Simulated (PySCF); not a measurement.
# H2O2: a look at the electrons, part 2 of 4

For H2O2, the scripts below analyse its density (charges, bond critical points, surface potential), see where an electron leaves and enters, localise its valence orbitals, pull one bond apart with RHF, UHF and CASSCF and compute its lowest excited states.

PySCF 2.14.0; Gaussian basis, gas phase.

## 4. Removing and adding an electron (PBE/def2-svp)

Input file input.py:

```python
import numpy as np
from pyscf import gto, scf, dft
from pyscf.scf import atom_ks, atom_hf
from scipy.linalg import block_diag

def solve(mol, dm0=None, hcore=None):
    mf = (dft.UKS if mol.spin else dft.RKS)(mol, xc='pbe')
    mf.grids.level = 3
    mf = mf.density_fit(auxbasis='def2-universal-jkfit')
    mf.conv_tol, mf.max_cycle = 1e-8, 80
    if hcore is not None:
        mf.get_hcore = lambda *args: hcore
    mf.kernel(dm0)
    if not mf.converged:
        mf = mf.newton().run(mf.mo_coeff, mf.mo_occ, max_cycle=30)
    assert mf.converged, 'SCF not converged'
    return mf

mol = gto.M(atom='''
O      0.69567     0.14419     0.00000
O     -0.69567    -0.14419     0.00000
H      1.08532    -0.73937     0.00000
H     -1.08532     0.73937     0.00000
''', basis='def2-svp', charge=0, spin=0, verbose=4)
mf = solve(mol)
out = dict(e0=mf.e_tot, dm0=mf.make_rdm1(), c=mf.mo_coeff, occ=mf.mo_occ, eps=mf.mo_energy)
for name, dq, spin in [('cation', 1, 1), ('anion', -1, 1)]:
    ion = mol.copy().set(charge=mol.charge + dq, spin=spin).build()
    mi = solve(ion)
    if spin and dq > 0 and mol.nao < 130:
        c, _, stable, _ = mi.stability(return_status=True)
        if not stable:
            mi = solve(ion, mi.make_rdm1(c, mi.mo_occ))
    print(name, 'vertical energy change / eV', (mi.e_tot - mf.e_tot) * 27.211386)
    out.update({'e_' + name: mi.e_tot, 'dm_' + name: mi.make_rdm1(), 's2_' + name: mi.spin_square()[0], 'eps_' + name: mi.mo_energy, 'occ_' + name: mi.mo_occ})
# spherically averaged free atoms, for the promolecule
atm = atom_ks.get_atm_nrks(mol, xc='pbe')
pro = block_diag(*[(atm[a[0]][2] * atm[a[0]][3]) @ atm[a[0]][2].T for a in mol._atom])
np.savez('result.npz', pro=pro, **out)
```

The run is started by

```sh
$ OMP_NUM_THREADS=1 python input.py
```

What it wrote:

```text
[ENV] PYSCF_TMPDIR <dir>
[ENV] PYSCF_MAX_MEMORY 1650
[INPUT] verbose = 4
[INPUT] num. atoms = 4
[INPUT] num. electrons = 18
[INPUT] charge = 0
[INPUT] spin (= nelec alpha-beta = 2S) = 0
[INPUT] symmetry False subgroup None
[INPUT] Mole.unit = angstrom
[INPUT] Symbol           X                Y                Z      unit          X                Y                Z       unit  Magmom
[INPUT]  1 O      0.695670000000   0.144190000000   0.000000000000 AA    1.314625773076   0.272479609901   0.000000000000 Bohr   0.0
[INPUT]  2 O     -0.695670000000  -0.144190000000   0.000000000000 AA   -1.314625773076  -0.272479609901   0.000000000000 Bohr   0.0
[INPUT]  3 H      1.085320000000  -0.739370000000   0.000000000000 AA    2.050957557513  -1.397206804720   0.000000000000 Bohr   0.0
[INPUT]  4 H     -1.085320000000   0.739370000000   0.000000000000 AA   -2.050957557513   1.397206804720   0.000000000000 Bohr   0.0

nuclear repulsion = 37.3132049992515
number of shells = 18
number of NR pGTOs = 62
number of NR cGTOs = 38
basis = def2-svp
ecp = {}

******** <class 'pyscf.df.df_jk.DFRKS'> ********
method = DFRKS
initial guess = minao
damping factor = 0
level_shift factor = 0
DIIS = <class 'pyscf.scf.diis.CDIIS'>
diis_start_cycle = 1
diis_space = 8
diis_damp = 0
SCF conv_tol = 1e-08
SCF conv_tol_grad = None
SCF max_cycles = 80
direct_scf = False
XC library pyscf.dft.libxc version 7.0.0
    S. Lehtola, C. Steigemann, M. J.T. Oliveira, and M. A.L. Marques.,  SoftwareX 7, 1–5 (2018)
XC functionals = pbe
    J. P. Perdew, K. Burke, and M. Ernzerhof.,  Phys. Rev. Lett. 77, 3865 (1996)
    J. P. Perdew, K. Burke, and M. Ernzerhof.,  Phys. Rev. Lett. 78, 1396 (1997)
    J. P. Perdew, K. Burke, and M. Ernzerhof.,  Phys. Rev. Lett. 77, 3865 (1996)
    J. P. Perdew, K. Burke, and M. Ernzerhof.,  Phys. Rev. Lett. 78, 1396 (1997)
radial grids:
    Treutler-Ahlrichs [JCP 102, 346 (1995); DOI:10.1063/1.469408] (M4) radial grids

becke partition: Becke, JCP 88, 2547 (1988); DOI:10.1063/1.454033
pruning grids: <function nwchem_prune at 0xff66311ab100>
grids dens level: 3
symmetrized grids: False
atomic radii adjust function: <function treutler_atomic_radii_adjust at 0xff66311ab060>
small_rho_cutoff = 0
Set gradient conv threshold to 0.0001
Initial guess from minao.
tot grids = 47784
init E= -151.388388201367
[... the frontier-level lines of each cycle are left out ...]
cycle= 1 E= -151.20249834594  delta_E= 0.186  |g|= 0.574  |ddm|= 1.92
cycle= 2 E= -151.154815605852  delta_E= 0.0477  |g|= 0.768  |ddm|= 0.969
cycle= 3 E= -151.266384923321  delta_E= -0.112  |g|= 0.0635  |ddm|= 0.582
cycle= 4 E= -151.267084086037  delta_E= -0.000699  |g|= 0.00752  |ddm|= 0.0452
cycle= 5 E= -151.26709444516  delta_E= -1.04e-05  |g|= 0.00108  |ddm|= 0.0061
cycle= 6 E= -151.267094648035  delta_E= -2.03e-07  |g|= 0.000114  |ddm|= 0.000729
cycle= 7 E= -151.267094650577  delta_E= -2.54e-09  |g|= 1.8e-06  |ddm|= 8.73e-05
Extra cycle  E= -151.267094650578  delta_E= -6.82e-13  |g|= 1.34e-06  |ddm|= 2.54e-06
converged SCF energy = -151.267094650578

******** <class 'pyscf.df.df_jk.DFUKS'> ********
method = DFUKS
initial guess = minao
damping factor = 0
level_shift factor = 0
DIIS = <class 'pyscf.scf.diis.CDIIS'>
diis_start_cycle = 1
diis_space = 8
diis_damp = 0
SCF conv_tol = 1e-08
SCF conv_tol_grad = None
SCF max_cycles = 80
direct_scf = False
number electrons alpha = 9  beta = 8
XC library pyscf.dft.libxc version 7.0.0
    S. Lehtola, C. Steigemann, M. J.T. Oliveira, and M. A.L. Marques.,  SoftwareX 7, 1–5 (2018)
XC functionals = pbe
    J. P. Perdew, K. Burke, and M. Ernzerhof.,  Phys. Rev. Lett. 77, 3865 (1996)
    J. P. Perdew, K. Burke, and M. Ernzerhof.,  Phys. Rev. Lett. 78, 1396 (1997)
    J. P. Perdew, K. Burke, and M. Ernzerhof.,  Phys. Rev. Lett. 77, 3865 (1996)
    J. P. Perdew, K. Burke, and M. Ernzerhof.,  Phys. Rev. Lett. 78, 1396 (1997)
radial grids:
    Treutler-Ahlrichs [JCP 102, 346 (1995); DOI:10.1063/1.469408] (M4) radial grids

becke partition: Becke, JCP 88, 2547 (1988); DOI:10.1063/1.454033
pruning grids: <function nwchem_prune at 0xff66311ab100>
grids dens level: 3
symmetrized grids: False
atomic radii adjust function: <function treutler_atomic_radii_adjust at 0xff66311ab060>
small_rho_cutoff = 0
Set gradient conv threshold to 0.0001
tot grids = 47784
init E= -151.388388201367


cycle= 1 E= -150.882216727097  delta_E= 0.506  |g|= 0.194  |ddm|= 1.38
cycle= 2 E= -150.892933996415  delta_E= -0.0107  |g|= 0.098  |ddm|= 0.199
cycle= 3 E= -150.896156055117  delta_E= -0.00322  |g|= 0.0236  |ddm|= 0.072
cycle= 4 E= -150.89636399916  delta_E= -0.000208  |g|= 0.00683  |ddm|= 0.0214
cycle= 5 E= -150.896382053447  delta_E= -1.81e-05  |g|= 0.00123  |ddm|= 0.00565
cycle= 6 E= -150.896382700572  delta_E= -6.47e-07  |g|= 0.000132  |ddm|= 0.00106
cycle= 7 E= -150.896382716185  delta_E= -1.56e-08  |g|= 2.23e-05  |ddm|= 0.000203
cycle= 8 E= -150.896382716655  delta_E= -4.7e-10  |g|= 2.88e-06  |ddm|= 3.81e-05
Extra cycle  E= -150.89638271666  delta_E= -4.52e-12  |g|= 2.03e-06  |ddm|= 4.54e-06
converged SCF energy = -150.89638271666  <S^2> = 0.75154401  2S+1 = 2.0015434
uhf_internal: lowest eigs of H = [0.22343336 0.38167679 0.42825213]
<class 'pyscf.df.df_jk.DFUKS'> wavefunction is stable in the internal stability analysis
cation vertical energy change / eV 10.087585528652738

******** <class 'pyscf.df.df_jk.DFUKS'> ********
...
cycle= 17 E= -151.132426122628  delta_E= -2.95e-05  |g|= 0.000708  |ddm|= 0.0698
cycle= 18 E= -151.132426415526  delta_E= -2.93e-07  |g|= 0.000503  |ddm|= 0.00331
cycle= 19 E= -151.132426587048  delta_E= -1.72e-07  |g|= 0.000325  |ddm|= 0.00279
cycle= 20 E= -151.132426668453  delta_E= -8.14e-08  |g|= 0.000189  |ddm|= 0.00213
cycle= 21 E= -151.132426706968  delta_E= -3.85e-08  |g|= 5.29e-05  |ddm|= 0.00216
cycle= 22 E= -151.13242670995  delta_E= -2.98e-09  |g|= 1.29e-05  |ddm|= 0.000608
Extra cycle  E= -151.132426398054  delta_E= 3.12e-07  |g|= 0.000518  |ddm|= 0.00837
SCF not converged.
SCF energy = -151.132426398054 after 80 cycles  <S^2> = 0.75136705  2S+1 = 2.0013666

******** <class 'pyscf.soscf.newton_ah.SecondOrderDFUKS'> ********
method = SecondOrderDFUKS
initial guess = minao
damping factor = 0
level_shift factor = 0
DIIS = <class 'pyscf.scf.diis.CDIIS'>
diis_start_cycle = 1
diis_space = 8
diis_damp = 0
SCF conv_tol = 1e-08
SCF conv_tol_grad = None
SCF max_cycles = 30
direct_scf = False
number electrons alpha = 10  beta = 9
XC library pyscf.dft.libxc version 7.0.0
    S. Lehtola, C. Steigemann, M. J.T. Oliveira, and M. A.L. Marques.,  SoftwareX 7, 1–5 (2018)
XC functionals = pbe
    J. P. Perdew, K. Burke, and M. Ernzerhof.,  Phys. Rev. Lett. 77, 3865 (1996)
    J. P. Perdew, K. Burke, and M. Ernzerhof.,  Phys. Rev. Lett. 78, 1396 (1997)
    J. P. Perdew, K. Burke, and M. Ernzerhof.,  Phys. Rev. Lett. 77, 3865 (1996)
    J. P. Perdew, K. Burke, and M. Ernzerhof.,  Phys. Rev. Lett. 78, 1396 (1997)
radial grids:
    Treutler-Ahlrichs [JCP 102, 346 (1995); DOI:10.1063/1.469408] (M4) radial grids

becke partition: Becke, JCP 88, 2547 (1988); DOI:10.1063/1.454033
pruning grids: <function nwchem_prune at 0xff66311ab100>
grids dens level: 3
symmetrized grids: False
atomic radii adjust function: <function treutler_atomic_radii_adjust at 0xff66311ab060>
small_rho_cutoff = 0
******** <class 'pyscf.df.df_jk.DFUKS'> Newton solver flags ********
SCF tol = 1e-08
conv_tol_grad = None
max. SCF cycles = 30
direct_scf = False
max_cycle_inner = 12
max_stepsize = 0.05
ah_start_tol = 1e+09
ah_level_shift = 0
ah_conv_tol = 1e-12
ah_lindep = 1e-14
ah_start_cycle = 1
ah_max_cycle = 40
ah_grad_trust_region = 2.5
kf_interval = 4
kf_trust_region = 5
canonicalization = True
Set conv_tol_grad to 0.0001
Initial guess E= -151.132426398054  |g|= 0.000517843
macro= 0  E= -151.132426710104  delta_E= -3.12051e-07  |g|= 0.000517843  1 KF 3 JK
macro= 1  E= -151.132426710105  delta_E= -1.98952e-13  |g|= 1.0851e-05  1 KF 2 JK
Canonicalize SCF orbitals
macro X = 2  E=-151.132426710105  |g|= 1.0851e-05  total 3 KF 8 JK
converged SCF energy = -151.132426710105  <S^2> = 0.75136706  2S+1 = 2.0013666
anion vertical energy change / eV 3.6645013100430104
Spherically averaged atomic KS for {'O', 'H'}

******** <class 'pyscf.scf.atom_ks.AtomSphAverageRKS'> ********
method = AtomSphAverageRKS
initial guess = vsap
damping factor = 0
level_shift factor = 0
diis_start_cycle = 1
diis_space = 12
SCF conv_tol = 1e-09
SCF conv_tol_grad = None
SCF max_cycles = 50
direct_scf = True
direct_scf_tol = 1e-13
XC library pyscf.dft.libxc version 7.0.0
    S. Lehtola, C. Steigemann, M. J.T. Oliveira, and M. A.L. Marques.,  SoftwareX 7, 1–5 (2018)
XC functionals = pbe
    J. P. Perdew, K. Burke, and M. Ernzerhof.,  Phys. Rev. Lett. 77, 3865 (1996)
    J. P. Perdew, K. Burke, and M. Ernzerhof.,  Phys. Rev. Lett. 78, 1396 (1997)
    J. P. Perdew, K. Burke, and M. Ernzerhof.,  Phys. Rev. Lett. 77, 3865 (1996)
    J. P. Perdew, K. Burke, and M. Ernzerhof.,  Phys. Rev. Lett. 78, 1396 (1997)
radial grids:
    Treutler-Ahlrichs [JCP 102, 346 (1995); DOI:10.1063/1.469408] (M4) radial grids

becke partition: Becke, JCP 88, 2547 (1988); DOI:10.1063/1.454033
pruning grids: <function nwchem_prune at 0xff66311ab100>
grids dens level: 3
symmetrized grids: False
atomic radii adjust function: <function treutler_atomic_radii_adjust at 0xff66311ab060>
User specified grid scheme (100, 434)
small_rho_cutoff = 0
Set gradient conv threshold to 3.16228e-05
tot grids = 24752
init E= -37.5311030715154
cycle= 1 E= -37.5316027295742  delta_E= -0.0005  |g|=    0  |ddm|= 0.112
cycle= 2 E= -37.5316720363634  delta_E= -6.93e-05  |g|=    0  |ddm|= 0.077
cycle= 3 E= -37.5322467196528  delta_E= -0.000575  |g|=    0  |ddm|= 0.0384
cycle= 4 E= -37.5322467786616  delta_E= -5.9e-08  |g|=    0  |ddm|= 0.00218
cycle= 5 E= -37.5322472394688  delta_E= -4.61e-07  |g|=    0  |ddm|= 0.00109
cycle= 6 E= -37.5322472395193  delta_E= -5.05e-11  |g|=    0  |ddm|= 6.38e-05
Extra cycle  E= -37.532247239564  delta_E= -4.47e-11  |g|=    0  |ddm|= 6e-05
Atomic HF for atom  O  converged. SCF energy = -37.532247239564

******** <class 'pyscf.scf.atom_ks.AtomSphAverageRKS'> ********
method = AtomSphAverageRKS
initial guess = vsap
damping factor = 0
level_shift factor = 0
diis_start_cycle = 1
diis_space = 12
SCF conv_tol = 1e-09
SCF conv_tol_grad = None
SCF max_cycles = 50
direct_scf = True
direct_scf_tol = 1e-13
XC library pyscf.dft.libxc version 7.0.0
    S. Lehtola, C. Steigemann, M. J.T. Oliveira, and M. A.L. Marques.,  SoftwareX 7, 1–5 (2018)
XC functionals = pbe
    J. P. Perdew, K. Burke, and M. Ernzerhof.,  Phys. Rev. Lett. 77, 3865 (1996)
    J. P. Perdew, K. Burke, and M. Ernzerhof.,  Phys. Rev. Lett. 78, 1396 (1997)
    J. P. Perdew, K. Burke, and M. Ernzerhof.,  Phys. Rev. Lett. 77, 3865 (1996)
    J. P. Perdew, K. Burke, and M. Ernzerhof.,  Phys. Rev. Lett. 78, 1396 (1997)
radial grids:
    Treutler-Ahlrichs [JCP 102, 346 (1995); DOI:10.1063/1.469408] (M4) radial grids

becke partition: Becke, JCP 88, 2547 (1988); DOI:10.1063/1.454033
pruning grids: <function nwchem_prune at 0xff66311ab100>
grids dens level: 3
symmetrized grids: False
atomic radii adjust function: <function treutler_atomic_radii_adjust at 0xff66311ab060>
User specified grid scheme (100, 434)
small_rho_cutoff = 0
Set gradient conv threshold to 3.16228e-05
tot grids = 26240
init E= 36.8665839096224
cycle= 1 E= 36.8563141357754  delta_E= -0.0103  |g|=    0  |ddm|= 0.262
cycle= 2 E= 36.856163349196  delta_E= -0.000151  |g|=    0  |ddm|= 0.0321
cycle= 3 E= 36.8561599152244  delta_E= -3.43e-06  |g|=    0  |ddm|= 0.00484
cycle= 4 E= 36.8561598401583  delta_E= -7.51e-08  |g|=    0  |ddm|= 0.000716
cycle= 5 E= 36.8561598385068  delta_E= -1.65e-09  |g|=    0  |ddm|= 0.000106
cycle= 6 E= 36.8561598384763  delta_E= -3.05e-11  |g|=    0  |ddm|= 7.93e-06
Extra cycle  E= 36.8561598384699  delta_E= -6.44e-12  |g|=    0  |ddm|= 6.63e-06
Atomic HF for atom  H  converged. SCF energy = 36.8561598384699
```

Wall time 29 s (1 thread of Arm Neoverse N1, shared host); peak memory 0.24 GiB.

## 5. Post-processing

Fukui function at fixed geometry.

f⁻ (Hirshfeld-condensed), largest first: O1 and O2 (0.38 each) and H3 and H4 (0.12 each); the vertical ionisation energy is 10.09 eV. Orbital relaxation makes it negative in places (0.14 e in all).

```json
{"atom": "O1", "f⁻": "+0.38", "charge": "−0.17"}
{"atom": "O2", "f⁻": "+0.38", "charge": "−0.17"}
{"atom": "H3", "f⁻": "+0.12", "charge": "+0.17"}
{"atom": "H4", "f⁻": "+0.12", "charge": "+0.17"}
```

## 6. Localised orbitals (B3LYP/def2-svpd)

Input file input.py:

```python
import numpy as np
from pyscf import gto, scf, dft, lo
from pyscf.data.elements import chemcore

def solve(mol, dm0=None, hcore=None):
    mf = (dft.UKS if mol.spin else dft.RKS)(mol, xc='b3lyp')
    mf.grids.level = 3
    mf = mf.density_fit(auxbasis='def2-universal-jkfit')
    mf.conv_tol, mf.max_cycle = 1e-8, 80
    if hcore is not None:
        mf.get_hcore = lambda *args: hcore
    mf.kernel(dm0)
    if not mf.converged:
        mf = mf.newton().run(mf.mo_coeff, mf.mo_occ, max_cycle=30)
    assert mf.converged, 'SCF not converged'
    return mf

mol = gto.M(atom='''
O      0.69567     0.14419     0.00000
O     -0.69567    -0.14419     0.00000
H      1.08532    -0.73937     0.00000
H     -1.08532     0.73937     0.00000
''', basis='def2-svpd', charge=0, spin=0, verbose=4)
mf = solve(mol)
occ_all = mf.mo_coeff[:, mf.mo_occ > 0]
occ = occ_all[:, chemcore(mol):]
bo = lo.Boys(mol, occ)
loc = bo.kernel()
for _ in range(5):
    new, stable = bo.stability(return_status=True)
    if stable:
        break
    loc = bo.kernel(new)
fock, s = mf.get_fock(), mf.get_ovlp()
ortho = lo.orth_ao(mol, 'meta_lowdin')
labels = mol.ao_labels(fmt=None)
vir = loc[:, :0]
both = np.hstack([loc, vir])
p = (ortho.T @ s @ both) ** 2
pop = np.array([p[[l[0] == a for l in labels]].sum(0) for a in range(mol.natm)])
spd = np.array([[p[[l[0] == a and l[2][-1] == k for l in labels]].sum(0) for k in 'spd'] for a in range(mol.natm)])
eps = np.einsum('pi,pq,qi->i', both, fock, both)
for i in np.argsort(eps):
    top = np.argsort(-pop[:, i])[:3]
    print('%3d %s %9.4f Eh ' % (i + 1, 'occ' if i < loc.shape[1] else 'vir', eps[i]), '  '.join('%s%d %.3f' % (mol.atom_symbol(a), a + 1, pop[a, i]) for a in top))
np.savez('result.npz', c=both, nocc=loc.shape[1], pop=pop, spd=spd, eps=eps, e=mf.e_tot)
```

The run is started by

```sh
$ OMP_NUM_THREADS=1 python input.py
```

What it wrote:

```text
[ENV] PYSCF_TMPDIR <dir>
[ENV] PYSCF_MAX_MEMORY 1650
[INPUT] verbose = 4
[INPUT] num. atoms = 4
[INPUT] num. electrons = 18
[INPUT] charge = 0
[INPUT] spin (= nelec alpha-beta = 2S) = 0
[INPUT] symmetry False subgroup None
[INPUT] Mole.unit = angstrom
[INPUT] Symbol           X                Y                Z      unit          X                Y                Z       unit  Magmom
[INPUT]  1 O      0.695670000000   0.144190000000   0.000000000000 AA    1.314625773076   0.272479609901   0.000000000000 Bohr   0.0
[INPUT]  2 O     -0.695670000000  -0.144190000000   0.000000000000 AA   -1.314625773076  -0.272479609901   0.000000000000 Bohr   0.0
[INPUT]  3 H      1.085320000000  -0.739370000000   0.000000000000 AA    2.050957557513  -1.397206804720   0.000000000000 Bohr   0.0
[INPUT]  4 H     -1.085320000000   0.739370000000   0.000000000000 AA   -2.050957557513   1.397206804720   0.000000000000 Bohr   0.0

nuclear repulsion = 37.3132049992515
number of shells = 26
number of NR pGTOs = 86
number of NR cGTOs = 62
basis = def2-svpd
ecp = {}

******** <class 'pyscf.df.df_jk.DFRKS'> ********
method = DFRKS
initial guess = minao
damping factor = 0
level_shift factor = 0
DIIS = <class 'pyscf.scf.diis.CDIIS'>
diis_start_cycle = 1
diis_space = 8
diis_damp = 0
SCF conv_tol = 1e-08
SCF conv_tol_grad = None
SCF max_cycles = 80
direct_scf = False
XC library pyscf.dft.libxc version 7.0.0
    S. Lehtola, C. Steigemann, M. J.T. Oliveira, and M. A.L. Marques.,  SoftwareX 7, 1–5 (2018)
XC functionals = b3lyp
    P. J. Stephens, F. J. Devlin, C. F. Chabalowski, and M. J. Frisch.,  J. Phys. Chem. 98, 11623 (1994)
radial grids:
    Treutler-Ahlrichs [JCP 102, 346 (1995); DOI:10.1063/1.469408] (M4) radial grids

becke partition: Becke, JCP 88, 2547 (1988); DOI:10.1063/1.454033
pruning grids: <function nwchem_prune at 0xe03d5556b100>
grids dens level: 3
symmetrized grids: False
atomic radii adjust function: <function treutler_atomic_radii_adjust at 0xe03d5556b060>
small_rho_cutoff = 0
Set gradient conv threshold to 0.0001
[... 1 set-up line as earlier in the session ...]
tot grids = 47784
******** <class 'pyscf.df.df.DF'> ********
auxbasis = def2-universal-jkfit
init E= -151.522929051669
  HOMO = -0.326516004687181  LUMO = -0.0893660564716958  gap/eV = 6.45318
cycle= 1 E= -151.402688178867  delta_E= 0.12  |g|= 0.456  |ddm|= 1.89
  HOMO = -0.1805489972268  LUMO = 0.0187563370500473  gap/eV = 5.42337
cycle= 2 E= -151.385800713799  delta_E= 0.0169  |g|= 0.554  |ddm|= 0.927
  HOMO = -0.275464307743328  LUMO = -0.0124272245115664  gap/eV = 7.15760
cycle= 3 E= -151.444362251405  delta_E= -0.0586  |g|= 0.0585  |ddm|= 0.48
  HOMO = -0.267330146831275  LUMO = -0.00512213076100654  gap/eV = 7.13504
cycle= 4 E= -151.444971471141  delta_E= -0.000609  |g|= 0.00475  |ddm|= 0.0426
  HOMO = -0.26758895668138  LUMO = -0.00507575634721924  gap/eV = 7.14335
cycle= 5 E= -151.444975591569  delta_E= -4.12e-06  |g|= 0.000747  |ddm|= 0.00409
  HOMO = -0.267695705905033  LUMO = -0.00513184972441572  gap/eV = 7.14473
cycle= 6 E= -151.444975688898  delta_E= -9.73e-08  |g|= 5.02e-05  |ddm|= 0.000547
  HOMO = -0.267710476899473  LUMO = -0.00514047928774541  gap/eV = 7.14489
cycle= 7 E= -151.4449756895  delta_E= -6.02e-10  |g|= 2.7e-06  |ddm|= 4.28e-05
  HOMO = -0.267709605733528  LUMO = -0.005139852912321  gap/eV = 7.14489
Extra cycle  E= -151.444975689502  delta_E= -1.53e-12  |g|= 1.93e-06  |ddm|= 4.42e-06
converged SCF energy = -151.444975689502

******** <class 'pyscf.lo.boys.Boys'> ********
conv_tol = 1e-06
conv_tol_grad = None
max_cycle = 100
max_stepsize = 0.05
max_iters = 20
kf_interval = 5
kf_trust_region = 5
ah_start_tol = 1000000000.0
ah_start_cycle = 1
ah_level_shift = 0
ah_conv_tol = 1e-12
ah_lindep = 1e-14
ah_max_cycle = 40
ah_trust_region = 3
init_guess = atomic
algorithm = ciah
Set conv_tol_grad to 0.000316228
Init f(x)= 16.737140825929  |g|= 5.66778
macro= 1  f(x)= 14.053934332854  delta_f= -2.68321  |g|= 4.7892  2 KF 11 Hx
macro= 2  f(x)= 12.999939531258  delta_f= -1.05399  |g|= 1.9784  3 KF 10 Hx
macro= 3  f(x)= 12.978620926008  delta_f= -0.0213186  |g|= 0.0109346  2 KF 6 Hx
macro= 4  f(x)= 12.978620922284  delta_f= -3.72457e-09  |g|= 0.000435725  1 KF 2 Hx
macro= 5  f(x)= 12.978620922284  delta_f= 0  |g|= 2.24474e-05  1 KF 1 Hx
macro X = 5  f(x)= 12.978620922284  |g|= 2.24474e-05  10 intor 9 KF 30 Hx
stability: lowest eigs of H = [-2.84431382 -2.83973243  1.7738361 ]
Boys wavefunction has an internal instability

******** <class 'pyscf.lo.boys.Boys'> ********
conv_tol = 1e-06
conv_tol_grad = None
max_cycle = 100
max_stepsize = 0.05
max_iters = 20
kf_interval = 5
kf_trust_region = 5
ah_start_tol = 1000000000.0
ah_start_cycle = 1
ah_level_shift = 0
ah_conv_tol = 1e-12
ah_lindep = 1e-14
ah_max_cycle = 40
ah_trust_region = 3
init_guess = atomic
algorithm = ciah
Set conv_tol_grad to 0.000316228
Init f(x)= 12.463757949086  |g|= 1.07881
macro= 1  f(x)= 12.318203884746  delta_f= -0.145554  |g|= 0.0578278  3 KF 6 Hx
macro= 2  f(x)= 12.318185689601  delta_f= -1.81951e-05  |g|= 0.000782709  2 KF 5 Hx
macro= 3  f(x)= 12.318185689601  delta_f= 1.42109e-14  |g|= 9.96174e-06  1 KF 1 Hx
macro X = 3  f(x)= 12.318185689601  |g|= 9.96174e-06  6 intor 6 KF 12 Hx
stability: lowest eigs of H = [1.85698583 1.85919091 4.93216762]
Boys wavefunction is stable in the internal stability analysis
  1 occ   -0.7698 Eh  O1 0.499  O2 0.499  H3 0.001
  3 occ   -0.7196 Eh  O2 0.679  H4 0.316  O1 0.003
  2 occ   -0.7196 Eh  O1 0.679  H3 0.316  O2 0.003
  4 occ   -0.4886 Eh  O1 0.994  H3 0.003  O2 0.002
  6 occ   -0.4886 Eh  O2 0.994  H4 0.003  O1 0.002
  7 occ   -0.4886 Eh  O2 0.994  H4 0.003  O1 0.002
  5 occ   -0.4886 Eh  O1 0.994  H3 0.003  O2 0.002
```

Wall time 4.2 s (1 thread of Arm Neoverse N1, shared host); peak memory 0.24 GiB.

## 7. Post-processing

Foster–Boys orbitals, occupied:

- σ bond O1–O2 (O1 50 %, O2 50 %; −20.9 eV)
- σ bond O2–H4 (O2 68 %, H4 32 %; −19.6 eV)
- σ bond O1–H3 (O1 68 %, H3 32 %; −19.6 eV)
- lone pair on O1 (sp2.2-type) (O1 99 %; −13.3 eV)
- lone pair on O2 (sp2.2-type) (O2 99 %; −13.3 eV)
- lone pair on O2 (sp2.2-type) (O2 99 %; −13.3 eV)
- lone pair on O1 (sp2.2-type) (O1 99 %; −13.3 eV)

(Part 2 of 4 ends here.)
